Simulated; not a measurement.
System: zinc-blende AlSb. Method: PBE0 (plane waves, PAW).

Run with plane-wave cutoff 520 eV, 8×8×8 k mesh, scalar-relativistic PAW data made under PBE.

Computed at the level's own relaxed cell.

```
AlSb
1.0
    0.00000     3.08282     3.08282
    3.08282     0.00000     3.08282
    3.08282     3.08282     0.00000
Al Sb
1 1
Direct
  0.00000   0.00000   0.00000
  0.75000   0.75000   0.75000
```

Give the elastic tensor (Voigt notation, GPa, ions relaxed, in the Cartesian axes of the cell as printed).


```
   88.3    41.5    41.5     0.0     0.0     0.0
   41.5    88.3    41.5     0.0     0.0     0.0
   41.5    41.5    88.3     0.0     0.0     0.0
    0.0     0.0     0.0    41.8     0.0     0.0
    0.0     0.0     0.0     0.0    41.8     0.0
    0.0     0.0     0.0     0.0     0.0    41.8
```

Measured, for comparison: elastic constant C11 87.7 GPa, elastic constant C12 43.4 GPa, elastic constant C44 40.8 GPa (temperature not stated, no zero-point or thermal correction; as tabulated in Oses et al. (2018), arXiv:1811.08464). Computed less measured: elastic constant C11 +0.7 %, elastic constant C12 -4.4 %, elastic constant C44 +2.5 %. A static lattice is as a rule a little smaller and stiffer than an uncorrected measurement, which can account for part of this in the elastic constant C11, elastic constant C44.

Static lattice: no zero-point or thermal effects.
